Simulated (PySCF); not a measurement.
# NOF (nitrosyl fluoride) at wB97X-V/ccECP-cc-pVTZ (core potential, nlc grid 1)

What is the vertical singlet–triplet gap of NOF (nitrosyl fluoride) at wB97X-V/ccECP-cc-pVTZ (core potential, nlc grid 1)? Input form: a Python script.

The results are computed with PySCF 2.14.0.

6 further runs of the same task are left out: 6 that didn't finish.

### Step 1. The structure to begin with

The species is NOF (3 atoms), meant as a singlet with charge 0. As SMILES, `O=NF`. The coordinates come from a PBE0-D4/def2-TZVP relaxation.

Bond lengths: O1–N2 1.127 Å, N2–F3 1.483 Å. Angles: O1–N2–F3 110.4°.

### Step 2. A single-point energy at wB97X-V/ccECP-cc-pVTZ (core potential, nlc grid 1)

Input file input.xyz:

```xyz
3

O      0.868350     0.242970     0.504740
N      0.148930    -0.482540     0.029910
F     -1.017290     0.239580    -0.534650
```

Input file job.py:

```python
# nitrosyl fluoride
from pyscf import gto, dft

molecule = gto.M(
    atom='input.xyz',
    verbose=4,
    spin=0,
    max_memory=1860,
    ecp={'O': 'ccecp', 'N': 'ccecp', 'F': 'ccecp'},
    basis='ccecp-cc-pvtz',
)

mf = dft.RKS(molecule)
mf.xc = 'wb97x-v'
mf.grids.level = 4
mf.conv_tol = 1e-10
mf.nlcgrids.level = 1
mf.kernel()
if not mf.converged:
    mf = mf.newton().run(mf.mo_coeff, mf.mo_occ)

etot = mf.e_tot
print('E(%s) = %.9f' % ('WB97X-V', etot))
```

Command:

```console
OMP_NUM_THREADS=1 python job.py
```

Log:

```text
PySCF version 2.14.0

[INPUT] num. atoms = 3
[INPUT] num. electrons = 18
[INPUT] charge = 0
[INPUT] spin (= nelec alpha-beta = 2S) = 0
[INPUT] symmetry False subgroup None
[INPUT] Mole.unit = angstrom
[INPUT] Symbol           X                Y                Z      unit          X                Y                Z       unit  Magmom
[INPUT]  1 O      0.868350000000   0.242970000000   0.504740000000 AA    1.640943680266   0.459146756486   0.953820364113 Bohr   0.0
[INPUT]  2 N      0.148930000000  -0.482540000000   0.029910000000 AA    0.281436911731  -0.911868444148   0.056521708386 Bohr   0.0
[INPUT]  3 F     -1.017290000000   0.239580000000  -0.534650000000 AA   -1.922399489259   0.452740584923  -1.010342072499 Bohr   0.0

nuclear repulsion = 36.8990747740069
number of shells = 27
number of NR pGTOs = 187
number of NR cGTOs = 87
basis = ccecp-cc-pvtz
ecp = {'O': 'ccecp', 'N': 'ccecp', 'F': 'ccecp'}

******** <class 'pyscf.dft.rks.RKS'> ********
method = RKS
initial guess = minao
damping factor = 0
level_shift factor = 0
DIIS = <class 'pyscf.scf.diis.CDIIS'>
diis_start_cycle = 1
diis_space = 8
diis_damp = 0
SCF conv_tol = 1e-10
SCF conv_tol_grad = None
SCF max_cycles = 50
direct_scf = True
direct_scf_tol = 1e-13
XC library pyscf.dft.libxc version 7.0.0
    S. Lehtola, C. Steigemann, M. J.T. Oliveira, and M. A.L. Marques.,  SoftwareX 7, 1–5 (2018)
XC functionals = wb97x-v
    N. Mardirossian and M. Head-Gordon.,  Phys. Chem. Chem. Phys. 16, 9904-9924 (2014)
radial grids:
    Treutler-Ahlrichs [JCP 102, 346 (1995); DOI:10.1063/1.469408] (M4) radial grids

becke partition: Becke, JCP 88, 2547 (1988); DOI:10.1063/1.454033
pruning grids: <function nwchem_prune>
grids dens level: 4
symmetrized grids: False
atomic radii adjust function: <function treutler_atomic_radii_adjust>
** Following is NLC and NLC Grids **
NLC functional = wb97x-v
radial grids:
    Treutler-Ahlrichs [JCP 102, 346 (1995); DOI:10.1063/1.469408] (M4) radial grids

becke partition: Becke, JCP 88, 2547 (1988); DOI:10.1063/1.454033
pruning grids: <function nwchem_prune>
grids dens level: 1
symmetrized grids: False
atomic radii adjust function: <function treutler_atomic_radii_adjust>
small_rho_cutoff = 0
Set gradient conv threshold to 1e-05
Initial guess from minao.
tot grids = 84976
tot grids = 15600
init E= -50.0460921152976
  HOMO = -0.354199966317461  LUMO = -0.11359221047258  gap/eV = 6.54727
cycle= 1 E= -50.017946451842  delta_E= 0.0281  |g|= 0.879  |ddm|= 3.19
  HOMO = -0.396108502394756  LUMO = -0.103957109507523  gap/eV = 7.94984
cycle= 2 E= -49.8920574498106  delta_E= 0.126  |g|= 1.31  |ddm|= 2.03
  HOMO = -0.455776513600326  LUMO = -0.0405567026462228  gap/eV = 11.29871
cycle= 3 E= -50.158169994045  delta_E= -0.266  |g|= 0.0459  |ddm|= 1.21
  HOMO = -0.449576319057751  LUMO = -0.0296356544351173  gap/eV = 11.42717
cycle= 4 E= -50.1584329355313  delta_E= -0.000263  |g|= 0.0344  |ddm|= 0.0794
  HOMO = -0.451276612845829  LUMO = -0.0282241096872529  gap/eV = 11.51184
cycle= 5 E= -50.1586032996769  delta_E= -0.00017  |g|= 0.0144  |ddm|= 0.0429
  HOMO = -0.451811053230629  LUMO = -0.0284799130995503  gap/eV = 11.51943
cycle= 6 E= -50.1586515956697  delta_E= -4.83e-05  |g|= 0.00288  |ddm|= 0.0216
  HOMO = -0.451430688365261  LUMO = -0.0278499190965524  gap/eV = 11.52622
cycle= 7 E= -50.1586594602416  delta_E= -7.86e-06  |g|= 0.00115  |ddm|= 0.0118
  HOMO = -0.451633445662412  LUMO = -0.0281008425116389  gap/eV = 11.52491
cycle= 8 E= -50.1586607134421  delta_E= -1.25e-06  |g|= 0.00025  |ddm|= 0.00476
  HOMO = -0.451595447466496  LUMO = -0.028041290100022  gap/eV = 11.52550
cycle= 9 E= -50.158660792599  delta_E= -7.92e-08  |g|= 5.47e-05  |ddm|= 0.00129
  HOMO = -0.451599293757944  LUMO = -0.028046581008812  gap/eV = 11.52546
cycle= 10 E= -50.1586607950485  delta_E= -2.45e-09  |g|= 1.35e-05  |ddm|= 0.00025
  HOMO = -0.451598582751789  LUMO = -0.0280460521609089  gap/eV = 11.52545
cycle= 11 E= -50.1586607952065  delta_E= -1.58e-10  |g|= 4.34e-06  |ddm|= 5.58e-05
  HOMO = -0.451598476274021  LUMO = -0.0280461606914613  gap/eV = 11.52545
cycle= 12 E= -50.1586607952181  delta_E= -1.16e-11  |g|= 8.3e-07  |ddm|= 1.39e-05
  HOMO = -0.451598460593765  LUMO = -0.0280461518198598  gap/eV = 11.52545
Extra cycle  E= -50.1586607952176  delta_E= 4.69e-13  |g|= 9.75e-07  |ddm|= 2.24e-06
converged SCF energy = -50.1586607952176
E(WB97X-V) = -50.158660795
```

Run time: 36 s. Hardware: 1 thread of Arm Neoverse V1, shared host; peak memory 0.4 GiB.

### Step 3. The triplet, same level

Input file run.py:

```python
from pyscf import gto, dft

system = gto.M(
    atom='''
O      0.868350     0.242970     0.504740
N      0.148930    -0.482540     0.029910
F     -1.017290     0.239580    -0.534650
''',
    ecp='ccecp',
    spin=2,
    max_memory=1860,
    charge=0,
    basis='ccecp-cc-pvtz',
    verbose=3,
)

mf = dft.UKS(system)
mf.xc = 'wb97x-v'
mf.nlcgrids.level = 1
mf.grids.level = 4
mf.conv_tol = 1e-10
mf.kernel()
if not mf.converged:
    mf = mf.newton().run(mf.mo_coeff, mf.mo_occ)

energy = mf.e_tot
print('Final energy', energy)
```

Command:

```console
OMP_NUM_THREADS=1 python run.py
```

Log:

```text
WARN: HOMO -0.113592210472577 >= LUMO -0.354199966317464

converged SCF energy = -50.0509134690411  <S^2> = 2.0150606  2S+1 = 3.0100237
Final energy -50.05091346904106
```

Run time: 55 s. Hardware: 1 thread of Arm Neoverse V1, shared host; peak memory 0.41 GiB.

### Step 4. Results

Level: wB97X-V/ccECP-cc-pVTZ (core potential, nlc grid 1).

| quantity | value |
| --- | --- |
| singlet: total energy | -50.15866 Eh |
| singlet: dipole moment | 1.42 D |
| singlet: HOMO energy | -12.29 eV |
| singlet: LUMO energy | -0.76 eV |
| singlet: HOMO–LUMO gap | 11.53 eV |
| triplet: total energy | -50.05091 Eh |
| triplet: dipole moment | 0.55 D |
| triplet: HOMO energy (highest over α and β) | -9.34 eV |
| triplet: LUMO energy (lowest over α and β) | -3.66 eV |
| triplet: ⟨S²⟩ | 2.015 |
| vertical energy of the triplet above the singlet | 2.932 eV |

**Reading.** At this shape the triplet lies 2.93 eV (283 kJ/mol) above the singlet. Mulliken charges (singlet) run from -0.25 on F3 to +0.16 on N2. Mulliken charges (triplet) run from -0.15 on F3 to +0.08 on N2.
